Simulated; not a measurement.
## Property card for Sc

Sc:
```yaml
crystal:
  lattice:
    - [3.32085, 0.00000, 0.00000]
    - [-1.66043, 2.87594, 0.00000]
    - [0.00000, 0.00000, 5.17445]
  atoms:
    - { symbol: Sc, position: [0.33333, 0.66667, 0.75000] }
    - { symbol: Sc, position: [0.66667, 0.33333, 0.25000] }
```

Space group P6_3/mmc (No. 194), hcp (Mg type); conventional cell a = 3.321 Å, b = 3.321 Å, c = 5.174 Å, α = 90.00°, β = 90.00°, γ = 120.00°.

Method: r²SCAN+D4 in a plane-wave PAW code. Geometry: relaxed at this level of theory. Other levels are named where they apply.

Cell and energy:

```json
{
 "volume_per_atom": "24.71 Å³",
 "density": "3.02 g/cm³"
}
```

Electronic structure:

```json
{
  "electronic_character": "metallic (no gap)",
  "Density of states at the Fermi level": "2.1 states/eV per atom (mean over ±0.08 eV)"
}
```

Measured values beside these (the calculation is for a static lattice, so differences also hold thermal and zero-point effects unless the basis says static lattice):

| quantity | measured | r²SCAN+D4 | basis and source |
|---|---|---|---|
| V (Å³/atom) | 24.77 | 24.71 | static lattice; 0 K; as given in K. Lejaeghere, V. Van Speybroeck, G. Van Oost et al., Critical reviews in solid state and materials sciences (2013), arXiv:1204.2733 |

The cell was relaxed with r²SCAN+D4 under the symmetry of its start. The run is not spin-polarised. The pairwise dispersion correction was not fitted to metals. Axis ratios of metals converge slowly with the k-mesh, so a and c are less sure than the volume.

Potentials: the earlier of the program's two PAW sets. The files were generated under PBE; for other functionals the program regenerates the frozen cores, and for LDA and PBEsol the local potential too.
